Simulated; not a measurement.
**AlH+ (doublet): one geometry, many settings at distance Al1–H2 = 3.493 Å**

What do other methods and options give for AlH+ (doublet) at this geometry, and how long do they take?

Method: the settings change from run to run; program: unnamed code, Gaussian basis.

27 further runs of the same task are left out: 4 for a known fault of the program, 17 that didn't finish, 6 set aside as unsound or not needed.

## (1) The geometry

The geometry derives from a PBE0/def2-TZVP stationary point (not a proven minimum). One bond is set to the value named and the two fragments are kept rigid.

2 atoms, charge 1, spin multiplicity 2.

Atoms are counted from 1 here; the program's logs count them from 0.

No contacts short enough for the rule that draws bonds.

## (2) FCI states/STO-3G

in.yaml reads:

```yaml
crystal:
  periodic: [false, false, false]
  atoms:
    - {symbol: Al, position_ang: [0.000000, 0.000000, 0.000000]}
    - {symbol: H, position_ang: [0.000000, 0.000000, 3.493000]}
basis:
  gaussian: {orbitals: STO-3G}
total_charge: 1
magnetization: {spin_polarized: false, initial_magnetization: 1}
correlation: {active_space: {window: {electrons: 3, orbitals: 5}, states: [{multiplicity: 2, weights: [1, 1]}], fixed_orbitals: true}}
```

Command:

```bash
$ dft run in.yaml --threads 1 --pin off --events-out ev --progress --plain --max-ram 2393MiB
```

Output:

```text
Functional definition: HF
  name "HF"
  cite "Fock, Z. Phys. 61, 126 (1930) doi:10.1007/BF01340294"
  parent pbe
  exchange = exact_x
  correlation = 0
139 factors; integrals over basis functions are off by at most 2.6e-8 eV
mean field evaluation 1: about -6512.9129 eV, gradient 1.9e0 eV
mean field evaluation 2: about -6512.9135 eV, gradient 1.9e0 eV
mean field evaluation 4: about -6512.9560 eV, gradient 1.8e-1 eV
mean field evaluation 8: about -6512.9565 eV, gradient 1.1e-6 eV
mean field -6512.95654973 eV, -239.3467385621 hartree, gradient 1.1e-6 eV, S^2 0.750000; 0 other end points of the search recorded, 0 dependent functions left out
reference -6512.95654973 eV, -239.3467385621 hartree; 7, 6 occupied and 3, 4 virtual orbitals, 139 factors
state -6514.00665462 eV, -239.3853292050 hartree
state -6507.58089885 eV, -239.1491870359 hartree
Total energy: -6510.79377673 eV, -239.2672581204 hartree
```

It took 0.06 s on 1 thread of Arm Neoverse V2, shared host.

## (3) CCSD(T) on ROHF/x2c-TZVPPall

in.yaml reads:

```yaml
crystal:
  periodic: [false, false, false]
  atoms:
    - {symbol: Al, position_ang: [0.000000, 0.000000, 0.000000]}
    - {symbol: H, position_ang: [0.000000, 0.000000, 3.493000]}
basis:
  gaussian: {orbitals: x2c-TZVPPall, point_charges: [{charge: -0.50, position_ang: [4.882, 0.148, -0.014]}]}
total_charge: 1
magnetization: {spin_polarized: false, initial_magnetization: 1}
correlation: {method: ccsd_t, electrons: valence}
scf: {lower_state_search: full}
```

The command is unchanged.

Output:

```text
Functional definition: HF
  name "HF"
  cite "Fock, Z. Phys. 61, 126 (1930) doi:10.1007/BF01340294"
  parent pbe
  exchange = exact_x
  correlation = 0
309 factors; integrals over basis functions are off by at most 1.5e-3 eV
mean field evaluation 1: about -6602.7228 eV, gradient 4.8e0 eV
mean field evaluation 2: about -6602.7232 eV, gradient 4.8e0 eV
mean field evaluation 4: about -6603.1035 eV, gradient 6.9e-1 eV
mean field evaluation 8: about -6603.1112 eV, gradient 2.3e-3 eV
mean field evaluation 16: about -6603.1030 eV, gradient 6.8e-1 eV
mean field evaluation 32: about -6603.1112 eV, gradient 1.3e-4 eV
mean field -6603.11120233 eV, -242.6598609361 hartree, gradient 2.6e-6 eV, S^2 0.750000; 3 other end points of the search recorded, 0 dependent functions left out
mean field evaluation 64: about -6602.7962 eV, gradient 4.0e0 eV
5 core orbitals not correlated: weight in the atoms' cores, before any rotation towards them, 1.000 or more for the frozen orbitals, at most 0.000 for the correlated occupied ones
reference -6603.11120233 eV, -242.6598609361 hartree; 2, 1 occupied and 49, 50 virtual orbitals, 309 factors
second order -0.75760446 eV of doubles, -0.00024563 eV of singles
cycle   1  -0.94138608 eV  change   -1.8e-1 eV  update   5.2e-2
cycle   2  -1.07263884 eV  change   -1.3e-1 eV  update   2.4e-2
cycle   3  -1.07707927 eV  change   -4.4e-3 eV  update   2.8e-3
cycle   4  -1.07784720 eV  change   -7.7e-4 eV  update   5.4e-4
cycle   5  -1.07759865 eV  change    2.5e-4 eV  update   3.0e-4
cycle   6  -1.07769121 eV  change   -9.3e-5 eV  update   2.0e-4
cycle   7  -1.07776962 eV  change   -7.8e-5 eV  update   9.0e-5
cycle   8  -1.07770193 eV  change    6.8e-5 eV  update   3.0e-5
cycle   9  -1.07771816 eV  change   -1.6e-5 eV  update   1.2e-5
cycle  10  -1.07772377 eV  change   -5.6e-6 eV  update   4.8e-6
cycle  11  -1.07772409 eV  change   -3.2e-7 eV  update   1.6e-6
perturbative correction -0.00102764 eV, -0.0000377650 hartree
Total energy: -6604.18995406 eV, -242.6995043309 hartree
Relativity: scalar
```

Wall time 0.57 s (1 thread of Arm Neoverse V2, shared host).

From the report: correlation -1.0788 eV; T1 0.007; largest double amplitude 0.09.

## (4) MP2 on UHF/def2-TZVP

in.yaml reads:

```yaml
crystal:
  periodic: [false, false, false]
  atoms:
    - {symbol: Al, position_ang: [0.000000, 0.000000, 0.000000]}
    - {symbol: H, position_ang: [0.000000, 0.000000, 3.493000]}
basis:
  gaussian: {orbitals: def2-TZVP}
total_charge: 1
magnetization: {spin_polarized: true, initial_magnetization: 1}
correlation: {method: mp2, electrons: outside_noble_gas}
output: {forces: true}
```

Launched as before.

Output:

```text
Functional definition: HF
  name "HF"
  cite "Fock, Z. Phys. 61, 126 (1930) doi:10.1007/BF01340294"
  parent pbe
  exchange = exact_x
  correlation = 0
274 factors; integrals over basis functions are off by at most 8.8e-4 eV
mean field evaluation 1: about -6589.4447 eV, gradient 4.0e0 eV
mean field evaluation 2: about -6589.4448 eV, gradient 4.0e0 eV
mean field evaluation 4: about -6589.7529 eV, gradient 3.1e-1 eV
mean field evaluation 8: about -6589.7541 eV, gradient 4.6e-4 eV
mean field evaluation 16: about -6586.2361 eV, gradient 1.9e-1 eV
mean field evaluation 32: about -6589.4819 eV, gradient 1.8e0 eV
mean field -6589.75411743 eV, -242.1689971199 hartree, gradient 7.2e-6 eV, S^2 0.750451; 6 other end points of the search recorded, 0 dependent functions left out
5 core orbitals not correlated: weight in the atoms' cores, before any rotation towards them, 1.000 or more for the frozen orbitals, at most 0.000 for the correlated occupied ones
reference -6589.75411743 eV, -242.1689971199 hartree; 2, 1 occupied and 36, 37 virtual orbitals, 274 factors
second order -0.74930179 eV of doubles, -0.00000000 eV of singles
the calculation of the forces begins
Total energy: -6590.50341922 eV, -242.1965334526 hartree
Atom 0 at     0.000000     0.000000     0.000000 Å, force    -0.000000     0.000000     0.023581 eV/Å
Atom 1 at     0.000000     0.000000     3.493000 Å, force     0.000000    -0.000000    -0.023581 eV/Å
Dipole moment:     0.000000    -0.000000    -0.200072 e Å
```

It took 0.27 s on 1 thread of Arm Neoverse V2, shared host.

From the report: ⟨S²⟩ of the determinant 0.750 (pure doublet: 0.75).

## (5) CCSD/6-31G*

in.yaml reads:

```yaml
crystal:
  periodic: [false, false, false]
  atoms:
    - {symbol: Al, position_ang: [0.000000, 0.000000, 0.000000]}
    - {symbol: H, position_ang: [0.000000, 0.000000, 3.493000]}
basis:
  gaussian: {orbitals: "6-31G*"}
total_charge: 1
magnetization: {spin_polarized: true, initial_magnetization: 1}
hamiltonian: {xc: {name: r2SCAN}}
correlation: {method: ccsd, electrons: all}
output: {forces: true}
```

The command is unchanged.

Output:

```text
Functional definition: r2SCAN
  name "r2SCAN"
  cite "Furness, Kaplan, Ning, Perdew & Sun, J. Phys. Chem. Lett. 11, 8208 (2020) doi:10.1021/acs.jpclett.0c02405"
  cite "Furness, Kaplan, Ning, Perdew & Sun, J. Phys. Chem. Lett. 11, 9248 (2020) doi:10.1021/acs.jpclett.0c03077"
  parent r2scan
  parameter k0 = 0.174
  parameter k1 = 0.065
  parameter a1 = 4.9479
  exchange = r2scan_x(k0 = k0, k1 = k1, a1 = a1)
  correlation = r2scan_c
198 factors; integrals over basis functions are off by at most 2.7e-4 eV
mean field evaluation 1: about -6601.0386 eV, gradient 2.1e0 eV
mean field evaluation 2: about -6601.0375 eV, gradient 2.1e0 eV
mean field evaluation 4: about -6601.1205 eV, gradient 2.6e-1 eV
mean field evaluation 8: about -6601.1218 eV, gradient 4.8e-3 eV
mean field evaluation 16: about -6601.1218 eV, gradient 5.0e-6 eV
mean field -6601.12179227 eV, -242.5867514647 hartree, gradient 5.0e-6 eV, S^2 0.750624; 0 other end points of the search recorded, 0 dependent functions left out
reference -6589.18700879 eV, -242.1481562616 hartree; 7, 6 occupied and 14, 15 virtual orbitals, 198 factors
second order -0.98052817 eV of doubles, -0.07251215 eV of singles
cycle   1  -1.25266775 eV  change   -2.0e-1 eV  update   5.6e-2
cycle   2  -1.38992060 eV  change   -1.4e-1 eV  update   2.5e-2
cycle   3  -1.39474422 eV  change   -4.8e-3 eV  update   3.5e-3
cycle   4  -1.39679418 eV  change   -2.0e-3 eV  update   1.0e-3
cycle   5  -1.39666381 eV  change    1.3e-4 eV  update   5.0e-4
cycle   6  -1.39655607 eV  change    1.1e-4 eV  update   1.6e-4
cycle   7  -1.39659582 eV  change   -4.0e-5 eV  update   3.7e-5
cycle   8  -1.39659055 eV  change    5.3e-6 eV  update   2.6e-5
cycle   9  -1.39657997 eV  change    1.1e-5 eV  update   1.5e-5
cycle  10  -1.39658925 eV  change   -9.3e-6 eV  update   5.6e-6
cycle  11  -1.39658870 eV  change    5.5e-7 eV  update   1.4e-6
cycle  12  -1.39658803 eV  change    6.6e-7 eV  update   4.4e-7
the calculation of the forces begins
Total energy: -6590.58359682 eV, -242.1994799251 hartree
Atom 0 at     0.000000     0.000000     0.000000 Å, force     0.000000    -0.000000     0.003325 eV/Å
Atom 1 at     0.000000     0.000000     3.493000 Å, force     0.000000     0.000000    -0.003325 eV/Å
Dipole moment:    -0.000000     0.000000    -0.213598 e Å
```

It took 1.5 s on 1 thread of Arm Neoverse V2, shared host.

From the report: ⟨S²⟩ of the determinant 0.751 (pure doublet: 0.75); correlation -1.3966 eV; T1 0.016; largest double amplitude 0.08. The orbitals are Kohn-Sham ones, so correlation energy and T1 don't compare with those on Hartree-Fock orbitals.

## (6) CISDT/STO-3G

in.yaml reads:

```yaml
crystal:
  periodic: [false, false, false]
  atoms:
    - {symbol: Al, position_ang: [0.000000, 0.000000, 0.000000]}
    - {symbol: H, position_ang: [0.000000, 0.000000, 3.493000]}
basis:
  gaussian: {orbitals: STO-3G}
total_charge: 1
magnetization: {spin_polarized: false, initial_magnetization: 1}
correlation: {active_space: {ras: {orbitals: [6, 1, 3], electrons: 13, max_holes: 3, max_particles: 3}, fixed_orbitals: true}}
accuracy: high
```

Same command.

Output:

```text
Functional definition: HF
  name "HF"
  cite "Fock, Z. Phys. 61, 126 (1930) doi:10.1007/BF01340294"
  parent pbe
  exchange = exact_x
  correlation = 0
140 factors; integrals over basis functions are off by at most 6.6e-9 eV
mean field evaluation 1: about -6512.9122 eV, gradient 1.9e0 eV
mean field evaluation 2: about -6512.9135 eV, gradient 1.9e0 eV
mean field evaluation 4: about -6512.9560 eV, gradient 1.8e-1 eV
mean field evaluation 8: about -6512.9565 eV, gradient 3.3e-8 eV
mean field -6512.95654973 eV, -239.3467385621 hartree, gradient 3.3e-8 eV, S^2 0.750000; 0 other end points of the search recorded, 0 dependent functions left out
reference -6512.95654973 eV, -239.3467385621 hartree; 7, 6 occupied and 3, 4 virtual orbitals, 140 factors
state -6514.17860858 eV, -239.3916483965 hartree
Total energy: -6514.17860858 eV, -239.3916483965 hartree
```

It took 0.33 s on 1 thread of Arm Neoverse V2, shared host.

From the report: 1,284 determinants.

(Continued in part 2 of 2.)
